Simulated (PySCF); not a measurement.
`O`: ΔSCF against reference XPS values

What was measured (core binding energies): O 1s of O1 539.70 eV [1]; O 1s of O1 539.70 eV [3]; O 1s of O1 539.90 eV [5]; O 1s of O1 539.90 eV [6]; O 1s of O1 539.90 eV [7]; O 1s of O1 539.92 eV [8]. Sources and the comparison follow the method.

Compound: H₂O.
Hydrogens: H2, H3 on O1.

Theory: delta-SCF UKS SCAN, pcX-3 on the ionised atom, pcseg-2 elsewhere, spin-free X2C in PySCF. Binding energies are ΔSCF values: E(core-ionised, relaxed orbitals) − E(ground state) at a fixed geometry, referred to the vacuum level.

```tsv
atom	environment	level	this calculation (eV)	reference (eV)	difference (eV)	source
O1	water oxygen	O 1s	539.76	539.70	+0.06	[1]
O1	water oxygen	O 1s	539.76	539.70	+0.06	[2]
O1	water oxygen	O 1s	539.76	539.70	+0.06	[3]
O1	water oxygen	O 1s	539.76	539.87	-0.11	[4]
O1	water oxygen	O 1s	539.76	539.90	-0.14	[5]
O1	water oxygen	O 1s	539.76	539.90	-0.14	[6]
O1	water oxygen	O 1s	539.76	539.90	-0.14	[7]
O1	water oxygen	O 1s	539.76	539.92	-0.16	[8]
O1	water oxygen	O 1s	539.76	540.01	-0.25	[9]
O1	water oxygen	O 1s	539.76	541.87	-2.11	[10]
```

[1] measured, gas; CORE65 (Golze, Keller, Rinke, J. Phys. Chem. Lett. 2020, 11, 1840), as tabulated in Jana, Herbert, J. Chem. Phys. 2023, 158, 094111, SI
[2] computed, CVS-FCI/ACVQZ, gas; Reference energies for non-relativistic core ionization potentials, arXiv:2604.05920 Note: vertical, non-relativistic; basis ACVQZ (aug-cc-pCVXZ family as the paper defines it).
[3] measured, gas; Reference energies for non-relativistic core ionization potentials, arXiv:2604.05920
[4] computed, CVS-FCI/ACVTZ, gas; Reference energies for non-relativistic core ionization potentials, arXiv:2604.05920 Note: vertical, non-relativistic; basis ACVTZ (aug-cc-pCVXZ family as the paper defines it).
[5] measured, gas; Besley, J. Chem. Theory Comput. 2021, 17, 3644 (DFT calculations of core-electron binding energies at the K-edge of heavier elements)
[6] measured, gas; Chong, Molecules 2021, 26, 1947 (electron spectra of vapor-phase indole and four azaindoles)
[7] measured, gas; Zheng, Zhang, Jin, Southworth, Cheng, Phys. Chem. Chem. Phys. 2022, 24, 13587
[8] measured, gas; Arias-Martinez, Cunha, Oosterbaan, Lee, Head-Gordon, Phys. Chem. Chem. Phys. 2022, 24, 20728 (arXiv:2204.13056)
[9] computed, CVS-ΔCCSD(T)+ΔCVS, SFX2C-1e, CBS(cc-pCVXZ, X=T,Q,5), gas; Zheng, Zhang, Jin, Southworth, Cheng, Phys. Chem. Chem. Phys. 2022, 24, 13587
[10] computed, CVS-FCI/ACVDZ, gas; Reference energies for non-relativistic core ionization potentials, arXiv:2604.05920 Note: vertical, non-relativistic; basis ACVDZ (aug-cc-pCVXZ family as the paper defines it).

Question: How well does this level of theory reproduce the measurements here?

Answer: Over the 3 different measured values (1 distinct line) the mean signed difference is -0.08 eV, the mean unsigned one 0.12 eV and the largest 0.16 eV; the computed references in the table aren't counted. The calculation is vertical and has no vibrational structure, and measured positions depend on the energy calibration.

Isolated species at its PBE0-D3(BJ)/def2-TZVP geometry, gas phase.

Timing: the PySCF run behind this (3 atoms in its input) needed 2.3 s (wall time) on one thread of Arm Neoverse N1, with a peak memory of 0.31 GiB. The host was shared, so the time is rough.
